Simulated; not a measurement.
Rock-salt BaO

Computed with r²SCAN+SOC (plane waves, PAW).

Run with plane-wave cutoff 560 eV, 10×10×10 k mesh, Fermi–Dirac smearing 0.01 eV, PAW data made under PBE.

Cell (relaxed at this level):

```
BaO
1.0
    0.00000     2.77177     2.77177
    2.77177     0.00000     2.77177
    2.77177     2.77177     0.00000
Ba O
1 1
Cartesian
  0.00000   0.00000   0.00000
  2.77177   2.77177   2.77177
```

```
Property                                              Result
------------------------------------------  ----------------
bulk modulus B0                                     75.8 GPa
band gap                                    2.34 eV (direct)
direct gap at Γ                                      4.62 eV
pressure derivative B′ of the bulk modulus               4.6
```

Measured, for comparison: band gap 4.4 eV (temperature not stated, no zero-point or thermal correction; as tabulated in Abedi et al. (2022), arXiv:2211.14644); bulk modulus 74.1 GPa (300 K, no zero-point or thermal correction; as tabulated in Santana et al. (2016), arXiv:1608.06321). Computed (rounded) less measured: band gap -2.06 eV, bulk modulus +2 %. A static lattice is as a rule a little smaller and stiffer than an uncorrected measurement, which narrows the difference in the bulk modulus and would widen misses of the other sign.

Computed values are for the static lattice.
